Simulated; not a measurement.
# C₃H₅F₂ radical: a spread of methods and bases, part 2 of 2

Gaussian basis; the settings change from run to run. Earlier steps stand in the parts before.

### 8 r2SCAN0/aug-cc-pVTZ

Set apart from the defaults: multiplicity 4, D4 dispersion, the search for lower states set to full.

Input file in.yaml:

```yaml
crystal:
  periodic: [false, false, false]
  atoms:
    - {symbol: C, position_ang: [-1.294743, 0.574663, -0.045762]}
    - {symbol: C, position_ang: [-0.004522, 0.178107, 0.561395]}
    - {symbol: C, position_ang: [0.943585, -0.450573, -0.428792]}
    - {symbol: F, position_ang: [0.400223, -1.583815, -0.947926]}
    - {symbol: F, position_ang: [2.095679, -0.809918, 0.195360]}
    - {symbol: H, position_ang: [-1.841357, 1.428540, 0.329547]}
    - {symbol: H, position_ang: [-1.774806, -0.065747, -0.774041]}
    - {symbol: H, position_ang: [-0.146920, -0.562658, 1.364401]}
    - {symbol: H, position_ang: [0.502873, 1.034043, 1.014374]}
    - {symbol: H, position_ang: [1.203189, 0.206155, -1.265457]}
basis:
  gaussian: {orbitals: aug-cc-pVTZ}
magnetization: {spin_polarized: true, initial_magnetization: 3}
hamiltonian: {xc: {name: r2SCAN0}, dispersion: d4}
scf: {lower_state_search: full}
output: {forces: true}
```

On the command line:

```console
$ dft run in.yaml --threads 4 --pin off --events-out ev --progress --plain --max-ram 10444MiB
```

Log:

```text
Functional definition: r2SCAN0
  name "r2SCAN0"
  cite "Bursch, Neugebauer, Ehlert & Grimme, J. Chem. Phys. 156, 134105 (2022) doi:10.1063/5.0086040"
  cite "Furness, Kaplan, Ning, Perdew & Sun, J. Phys. Chem. Lett. 11, 8208 (2020) doi:10.1021/acs.jpclett.0c02405"
  cite "Furness, Kaplan, Ning, Perdew & Sun, J. Phys. Chem. Lett. 11, 9248 (2020) doi:10.1021/acs.jpclett.0c03077"
  parent r2scan
  parameter a = 0.25
  parameter k0 = 0.174
  parameter k1 = 0.065
  parameter a1 = 4.9479
  exchange = (1 - a)*r2scan_x(k0 = k0, k1 = k1, a1 = a1) + a*exact_x
  correlation = r2scan_c
1333 factors; their error is unknown
mean field evaluation 1: about -8606.1701 eV, gradient 3.7e1 eV
mean field evaluation 2: about -8594.1304 eV, gradient 5.7e1 eV
mean field evaluation 4: about -8613.7895 eV, gradient 5.9e0 eV
mean field evaluation 8: about -8614.1625 eV, gradient 6.0e-1 eV
mean field evaluation 16: about -8614.1918 eV, gradient 7.9e-2 eV
mean field evaluation 32: about -8614.1761 eV, gradient 2.9e-4 eV
mean field evaluation 64: about -8613.9664 eV, gradient 8.8e-1 eV
mean field evaluation 96: about -8610.9899 eV, gradient 3.7e0 eV
mean field evaluation 128: about -8498.1457 eV, gradient 1.1e2 eV
mean field evaluation 160: about -8614.1761 eV, gradient 9.7e-2 eV
mean field evaluation 192: about -8614.0712 eV, gradient 8.6e-1 eV
mean field evaluation 224: about -8614.1761 eV, gradient 3.9e-5 eV
mean field evaluation 256: about -8614.1761 eV, gradient 6.6e-3 eV
mean field evaluation 288: about -8614.1838 eV, gradient 1.8e-1 eV
mean field evaluation 320: about -8607.7954 eV, gradient 3.7e1 eV
mean field evaluation 352: about -8614.1761 eV, gradient 7.3e-4 eV
mean field evaluation 384: about -8614.1761 eV, gradient 6.0e-2 eV
mean field evaluation 416: about -8614.1638 eV, gradient 3.9e-1 eV
mean field evaluation 448: about -8499.9014 eV, gradient 9.4e1 eV
mean field evaluation 480: about -8614.1761 eV, gradient 6.4e-4 eV
mean field -8614.17613614 eV, -316.5651341048 hartree, gradient 1.1e-5 eV, S^2 3.760444; 19 other end points of the search recorded, 0 dependent functions left out
the calculation of the forces begins
reference -8614.17617045 eV, -316.5651353658 hartree; 22, 19 occupied and 323, 326 virtual orbitals, 1333 factors
Total energy: -8614.21816175 eV, -316.5666785176 hartree
Atom 0 at    -1.294743     0.574663    -0.045762 Å, force     0.434782    -0.725461    -0.400566 eV/Å
Atom 1 at    -0.004522     0.178107     0.561395 Å, force    -2.934910     1.413155     1.755041 eV/Å
Atom 2 at     0.943585    -0.450573    -0.428792 Å, force     2.367448    -6.209753     1.396489 eV/Å
Atom 3 at     0.400223    -1.583815    -0.947926 Å, force     0.775655     2.035655     0.535036 eV/Å
Atom 4 at     2.095679    -0.809918     0.195360 Å, force    -1.962474     0.883188    -1.183608 eV/Å
Atom 5 at    -1.841357     1.428540     0.329547 Å, force     0.084505     0.045055     0.235400 eV/Å
Atom 6 at    -1.774806    -0.065747    -0.774041 Å, force    -0.005087     0.270738    -0.012973 eV/Å
Atom 7 at    -0.146920    -0.562658     1.364401 Å, force     0.308488    -0.117448    -0.372858 eV/Å
Atom 8 at     0.502873     1.034043     1.014374 Å, force     0.745858     0.439762    -0.449864 eV/Å
Atom 9 at     1.203189     0.206155    -1.265457 Å, force     0.185735     1.965108    -1.502097 eV/Å
Dipole moment:    -0.830900    -0.784369     0.806168 e Å
```

It took 3 min on 4 threads of AMD EPYC 7B13, shared host; peak memory 2 GiB.

Largest force 6.791 eV/Å, dipole 6.72 D, ⟨S²⟩ 3.760.

### 9 r2SCAN/cc-pVDZ

Options: multiplicity 4.

in.yaml, as its differences from that of step 8:

```diff
@@ -14,6 +14,5 @@
 basis:
-  gaussian: {orbitals: aug-cc-pVTZ}
+  gaussian: {orbitals: cc-pVDZ}
 magnetization: {spin_polarized: true, initial_magnetization: 3}
-hamiltonian: {xc: {name: r2SCAN0}, dispersion: d4}
-scf: {lower_state_search: full}
+hamiltonian: {xc: {name: r2SCAN}}
 output: {forces: true}
```

Same command.

Log:

```text
Functional definition: r2SCAN
  name "r2SCAN"
  cite "Furness, Kaplan, Ning, Perdew & Sun, J. Phys. Chem. Lett. 11, 8208 (2020) doi:10.1021/acs.jpclett.0c02405"
  cite "Furness, Kaplan, Ning, Perdew & Sun, J. Phys. Chem. Lett. 11, 9248 (2020) doi:10.1021/acs.jpclett.0c03077"
  parent r2scan
  parameter k0 = 0.174
  parameter k1 = 0.065
  parameter a1 = 4.9479
  exchange = r2scan_x(k0 = k0, k1 = k1, a1 = a1)
  correlation = r2scan_c
1102 factors; their error is unknown
mean field evaluation 1: about -8604.6308 eV, gradient 3.4e1 eV
mean field evaluation 2: about -8585.0146 eV, gradient 6.4e1 eV
mean field evaluation 4: about -8606.5800 eV, gradient 2.6e1 eV
mean field evaluation 8: about -8611.5444 eV, gradient 1.0e0 eV
mean field evaluation 16: about -8611.5917 eV, gradient 7.0e-2 eV
mean field evaluation 32: about -8610.4636 eV, gradient 6.4e0 eV
mean field evaluation 64: about -8611.5179 eV, gradient 6.7e-1 eV
mean field -8611.54669982 eV, -316.4685041024 hartree, gradient 5.3e-6 eV, S^2 3.758497; 8 other end points of the search recorded, 0 dependent functions left out
the calculation of the forces begins
reference -8611.54671018 eV, -316.4685044831 hartree; 22, 19 occupied and 73, 76 virtual orbitals, 1102 factors
Total energy: -8611.54671018 eV, -316.4685044831 hartree
Atom 0 at    -1.294743     0.574663    -0.045762 Å, force     1.140795    -1.091849    -0.219403 eV/Å
Atom 1 at    -0.004522     0.178107     0.561395 Å, force    -3.003844    -0.778037    -0.270054 eV/Å
Atom 2 at     0.943585    -0.450573    -0.428792 Å, force     0.633811    -2.987384     3.628932 eV/Å
Atom 3 at     0.400223    -1.583815    -0.947926 Å, force     0.247167    -0.267270    -1.022512 eV/Å
Atom 4 at     2.095679    -0.809918     0.195360 Å, force    -0.190232    -0.180272    -0.096402 eV/Å
Atom 5 at    -1.841357     1.428540     0.329547 Å, force    -0.401805     0.960526     0.691610 eV/Å
Atom 6 at    -1.774806    -0.065747    -0.774041 Å, force    -0.246661    -0.098448    -0.410406 eV/Å
Atom 7 at    -0.146920    -0.562658     1.364401 Å, force     0.141336    -0.247966     0.184281 eV/Å
Atom 8 at     0.502873     1.034043     1.014374 Å, force     1.445302     2.422892     0.564756 eV/Å
Atom 9 at     1.203189     0.206155    -1.265457 Å, force     0.234132     2.267808    -3.050801 eV/Å
Dipole moment:    -0.248636    -0.358637     0.202845 e Å
```

Run time: 8.5 s. Hardware: 4 threads of AMD EPYC 7B13, shared host; peak memory 0.3 GiB.

Largest force 4.743 eV/Å, dipole 2.31 D, ⟨S²⟩ 3.758.

### 10 PBE/6-31++G**

Set apart from the defaults: a grid of angular degree 11, finite nuclei, high accuracy.

in.yaml, as its differences from that of step 9:

```diff
@@ -14,5 +14,6 @@
 basis:
-  gaussian: {orbitals: cc-pVDZ}
-magnetization: {spin_polarized: true, initial_magnetization: 3}
-hamiltonian: {xc: {name: r2SCAN}}
+  gaussian: {orbitals: "6-31++G**", final_grid: {core_spheres: 5, valence_spheres: 4, degree: 11}, nuclear_model: gaussian}
+magnetization: {spin_polarized: true, initial_magnetization: 1}
+hamiltonian: {xc: {name: PBE}}
+accuracy: high
 output: {forces: true}
```

Same command.

Log:

```text
Functional definition: PBE
  name "PBE"
  cite "Perdew, Burke & Ernzerhof, Phys. Rev. Lett. 77, 3865 (1996) doi:10.1103/PhysRevLett.77.3865"
  parent pbe
  parameter kappa = 0.804
  parameter beta = 0.06672455060314922
  exchange = pbe_x(kappa = kappa, mu = beta*pi^2/3)
  correlation = pbe_c(beta = beta)
2747 factors; integrals over basis functions are off by at most 3.5e-9 eV
mean field evaluation 1: about -8605.9946 eV, gradient 4.5e1 eV
mean field evaluation 2: about -8592.7410 eV, gradient 6.4e1 eV
mean field evaluation 4: about -8615.6536 eV, gradient 5.2e0 eV
mean field evaluation 8: about -8615.7912 eV, gradient 5.8e-1 eV
mean field evaluation 16: about -8615.7928 eV, gradient 3.2e-4 eV
mean field -8615.79276352 eV, -316.6245440653 hartree, gradient 3.4e-8 eV, S^2 0.753313; 0 other end points of the search recorded, 0 dependent functions left out
the calculation of the forces begins
reference -8615.79277017 eV, -316.6245443096 hartree; 21, 20 occupied and 104, 105 virtual orbitals, 2747 factors
Total energy: -8615.79277017 eV, -316.6245443096 hartree
Atom 0 at    -1.294743     0.574663    -0.045762 Å, force     0.051884     0.056284     0.041476 eV/Å
Atom 1 at    -0.004522     0.178107     0.561395 Å, force    -0.119863     0.203406     0.012285 eV/Å
Atom 2 at     0.943585    -0.450573    -0.428792 Å, force    -0.243337     0.725173    -0.012844 eV/Å
Atom 3 at     0.400223    -1.583815    -0.947926 Å, force    -0.500483    -0.939484    -0.518573 eV/Å
Atom 4 at     2.095679    -0.809918     0.195360 Å, force     1.075760    -0.206048     0.527650 eV/Å
Atom 5 at    -1.841357     1.428540     0.329547 Å, force    -0.222565     0.279031     0.102088 eV/Å
Atom 6 at    -1.774806    -0.065747    -0.774041 Å, force    -0.200186    -0.205038    -0.237787 eV/Å
Atom 7 at    -0.146920    -0.562658     1.364401 Å, force    -0.140241    -0.317536     0.315732 eV/Å
Atom 8 at     0.502873     1.034043     1.014374 Å, force     0.180312     0.230187     0.144323 eV/Å
Atom 9 at     1.203189     0.206155    -1.265457 Å, force     0.118720     0.174025    -0.374348 eV/Å
Dipole moment:    -0.194042     0.369485     0.079262 e Å
```

Wall time 2.7 s (4 threads of AMD EPYC 7B13, shared host); peak memory 0.39 GiB.

Largest force 1.216 eV/Å, dipole 2.04 D, ⟨S²⟩ 0.753.

### 11 The runs in one table

```
               level  charge  multiplicity  geometry  functions  energy (eV)   time
       BLYP/def2-SVP      -1             1   relaxed         95    -8615.196  0.6 s
      revPBE/cc-pVTZ       1             1   relaxed        220    -8622.263  1.6 s
   wB97M-V/def2-TZVP       0             2   relaxed        185    -8625.312  6.5 s
PBE-QIDH/def2-mTZVPP      -1             1   relaxed        130    -8616.045  4.1 s
CAM-B3LYP/cc-pVTZ-DK       0             2    shaken        220    -8630.737  4.3 s
     wB97X/def2-TZVP       0             2    scaled        185    -8616.664  2.7 s
 r2SCAN0/aug-cc-pVTZ       0             4   relaxed        345    -8614.218  3 min
      r2SCAN/cc-pVDZ       0             4   relaxed         95    -8611.547  8.5 s
       PBE/6-31++G**       0             2   relaxed        125    -8615.793  2.7 s
```

### 12 Summary of results

This closing draws on all 2 parts.

| quantity | value |
| --- | --- |
| runs | 9 |
| quickest | BLYP/def2-SVP, 0.6 s |
| slowest | r2SCAN0/aug-cc-pVTZ, 3 min |
| spread of total energies, same state and geometry | 9.5 eV |

r2SCAN0/aug-cc-pVTZ took 302 times as long as BLYP/def2-SVP. The jobs differ in tasks and options as well as level. Total energies at one charge and spin differ by 10 eV between levels, so only differences within one level mean anything. At the PBE0-D4/def2-TZVP geometry and in the same state, runs without warnings or point charges leave forces up to 1.22 eV/Å (PBE/6-31++G**), against 5.8 eV/Å where the atoms were moved.
